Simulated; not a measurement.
A comparison from first-principles data. It sets the heat conduction of thin layers beside that of the bulk crystals.

The reference row is GaAs. Boundaries 200 nm apart add a scattering rate |v|/L to each mode. Flux 2 GW/m² across the layer. Film κ is a mean over directions, so for layered CdCl2 the temperature drop with heat flowing across its sheets would be larger than the model gives.

Computed with a plane-wave PAW program. bulk κ: LDA, phonon Boltzmann equation with three-phonon and isotope scattering, 300 K, full solution, mean over directions; bulk κ by relaxation time, film κ, the median mean free path: LDA, phonon Boltzmann equation with three-phonon and isotope scattering, 300 K, relaxation-time approximation.

Runs started from generated or typed cells of the structure named: CdSe; PbTe; ZnS; CdTe; CuI; GaAs; AlAs; GaP; AlP; ZnSe; InP; CdS. Over 15 meV/atom above the lowest phase of their formula at hand: MgS (31 meV/atom, r²SCAN). Spin–orbit coupling is left out unless named. LDA has no dispersion term, so the spacing of layers, chains or molecules in CdCl2 can be off by several percent.

| crystal | bulk κ (W/(m·K)) | bulk κ, relaxation time (W/(m·K)) | κ at 200 nm (W/(m·K)) | median mean free path (nm) | measured κ near 300 K (W/(m·K)) |
|---|---|---|---|---|---|
| CdSe (zinc blende) | 17 | 16 | 7.2 | 280 | – |
| MgS (zinc blende) | 32 | 28 | 19 | 41 | – |
| PbTe (rock salt) | 3.8 | 3.0 | 2.8 | 9.4 | – |
| ZnS (zinc blende) | 69 | 68 | 22 | 570 | 27 |
| CdTe (zinc blende) | 10 | 9.9 | 4.7 | 250 | 7.50 |
| CuI (zinc blende) | 15 | 14 | 7.3 | 200 | – |
| GaAs (zinc blende), reference | 44 | 42 | 21 | 200 | – |
| AlAs (zinc blende) | 90 | 91 | 38 | 310 | 98 |
| GaP (zinc blende) | 140 | 140 | 39 | 1000 | – |
| AlP (zinc blende) | 88 | 85 | 41 | 210 | 90 |
| ZnSe (zinc blende) | 24 | 23 | 13 | 200 | 19 |
| CdCl2 (R-3m) | 2.9 | 2.5 | 2.1 | 17 | – |
| InP (zinc blende) | 98 | 96 | 27 | 880 | – |
| CdS (zinc blende) | 24 | 22 | 11 | 200 | – |

Model: share kept = film value/bulk value, both by relaxation time; drop = flux × thickness/κ; relative value = κ_film/κ_film,ref.

Question: Compute share kept, temperature drop and relative film κ for CuI, showing the steps.

Answer: 
- share kept: 100 × 7.3/14 = 52 %
- temperature drop: 2 GW/m² × 200 nm/7.3 = 55 K
- relative film κ: 7.3/21 = 0.35

Question: Rank all rows by relative film κ, highest first.

Answer: The same steps for every row:

```tsv
crystal	share kept (%)	temperature drop (K)	film κ (relative)
CdSe (zinc blende)	45	56	0.34
MgS (zinc blende)	68	21	0.90
PbTe (rock salt)	93	140	0.133
ZnS (zinc blende)	32	18	1.05
CdTe (zinc blende)	47	85	0.22
CuI (zinc blende)	52	55	0.35
GaAs (zinc blende), reference	50	19	1.00
AlAs (zinc blende)	42	11	1.81
GaP (zinc blende)	28	10	1.86
AlP (zinc blende)	48	9.8	1.95
ZnSe (zinc blende)	57	31	0.62
CdCl2 (R-3m)	84	190	0.100
InP (zinc blende)	28	15	1.29
CdS (zinc blende)	50	36	0.52
```

By relative film κ (highest first): AlP (1.95 ± 0.35) ≈ GaP (1.86 ± 0.33) ≈ AlAs (1.81 ± 0.33), InP (1.29 ± 0.23) ≈ ZnS (1.05 ± 0.19) ≈ GaAs (1.00 ± 0.18) ≈ MgS (0.90 ± 0.16), ZnSe (0.62 ± 0.11) ≈ CdS (0.52 ± 0.094), CuI (0.35 ± 0.063) ≈ CdSe (0.34 ± 0.062), CdTe (0.22 ± 0.040), PbTe (0.133 ± 0.024), CdCl2 (0.100 ± 0.018). The ± follows from allowances picked for this note (film κ 15 %, 10 % for the model), carried to first order and added in quadrature, each row's own inputs moving alone; ≈ joins neighbours closer than their two ± added in quadrature. At the edge of that rule, so that a last digit could turn the call: GaAs and InP. 3 of the 13 others clearly beat the reference on this figure.

Question: How does share kept go with the median mean free path in this set, and what is the usual reason?

Answer: Share kept falls with the median mean free path in these rows (rank correlation −0.99 over 14 rows). The usual reason: the longer the paths that carry the heat, the more a boundary removes.

Bulk κ, computed minus measured: ZnS +156 %, CdTe +33 %, AlAs −8 %, AlP −2 %, ZnSe +26 %.

Four-phonon, defect and interface scattering are left out, and supercells and meshes follow a common rule, not a convergence test for each crystal. The rows are a sample and no shortlist: familiar crystals first, some related and some not, whatever their agreement with measurement; tables with many equal figures were not kept. As a rule kept out of such tables: 4f compounds, open-shell compounds run without a Hubbard term, cells found unstable in the tests at hand, cells close to a higher symmetry, and runs set to a pressure or over 12 % in volume from the crystal's fullest run. A dash marks a value that is not given here.

A measured value of the kinds listed is shown where the reference table holds a checked lead value of that kind for the structure, not marked there as doubtful, approximate or recalled, whatever its agreement with ours; values from the Materials Project, the COD, web pages and sources after 2024 are not used, and direct gaps only where our runs find the gap direct. Measured values: ZnS κ (lattice; room temperature; 300 K), CdTe κ (lattice; room temperature; 300 K), AlAs κ (lattice; room temperature; 300 K), AlP κ (lattice; room temperature; 300 K), ZnSe κ (lattice; room temperature; 300 K), as given in Toher et al. 2017, arXiv:1611.05714. Differences from them hold thermal and zero-point effects unless the basis says static lattice.
